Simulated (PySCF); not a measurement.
Molecule: (CH3)2PPF2 (FP(P(C)C)F, C₂H₆F₂P₂).

Geometry:
```tsv
atom	x (Å)	y (Å)	z (Å)
C1	-0.614	-1.379	-0.671
P2	-0.161	-0.313	0.780
C3	1.545	0.233	0.288
P4	-1.141	1.535	0.018
F5	-2.623	1.261	0.602
F6	-0.581	2.511	1.182
H7	-0.065	-2.330	-0.595
H8	-0.390	-0.921	-1.648
H9	-1.688	-1.612	-0.621
H10	1.868	1.034	0.969
H11	1.615	0.594	-0.752
H12	2.236	-0.615	0.410
```

Spin–spin couplings on one PBE0-D3(BJ)/def2-SVP geometry, PySCF 2.14.0 with density-fitted response routines, gas phase, non-relativistic, equivalent pairs averaged (spin–dipole term only in couplings to heteroatoms); isotopes 31P; basis pcJ-1.

Reference values (Hz): 1J(P4,P2) = 250.0 (measured; solution; George Maxwell Hunter, The Preparation and Properties of Some Difluorophosphites, PhD thesis, University of Edinburgh, 1981).

How do the couplings (Hz) change with the functional? Times are CPU seconds on 1 thread of an Intel Xeon Platinum 8375C, shared host.

## Answers


```
functional  functions  1J(P4,P2)  abs. error  core-s
        HF        230      -24.9       225.1      51
       LDA        230     -304.6        54.6      29
       PBE        230     -299.0        49.0      52
       KT2        230     -265.0        15.0      62
      PBE0        230     -257.8         7.8      78
     B97-2        230     -237.5        12.5      71
```

Errors compare magnitudes, without vibrational corrections. Closest: PBE0; furthest: HF.
